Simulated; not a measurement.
According to r²SCAN+D4 in a plane-wave PAW code, Al in the fcc (Cu type) structure (Fm-3m) relaxes to a = 3.976 Å. Al has 12 nearest neighbours from 2.81 Å (cuboctahedral).

Electronic character: metallic (no gap).

An equation-of-state fit gives a bulk modulus of 94.9 GPa. The relaxed-ion elastic constants in GPa are C11 = 147, C12 = 70.0, C44 = 48.6. The elastic constants imply a Debye temperature near 524 K.

Measured, for comparison: a (Å) 4.018 [static lattice; 0 K; as given in Daniel Mejia-Rodriguez, S. B. Trickey, Physical review. B. (2018), arXiv:1807.09216] against 3.976; B₀ (GPa) 80.8 [static lattice; 0 K; as given in H. Levämäki, M. P. J. Punkkinen, K. Kokko et al., Physical Review B (2014), arXiv:1402.3671] against 94.9; C11 (GPa) 114 [0 K or low temperature; 0 K; as given in Changle Li, Song Lu, Levente Vitos, Scripta Materialia (2021), arXiv:2102.01972] against 147. The calculation is for a static lattice.

The r²SCAN+D4 relaxation kept the symmetry of its start. The pairwise dispersion correction was not fitted to metals. As this level gives no gap, shear constants depend on the k-mesh and smearing (Fermi–Dirac, 0.1 eV here).

Potentials: the later of the program's two PAW sets.
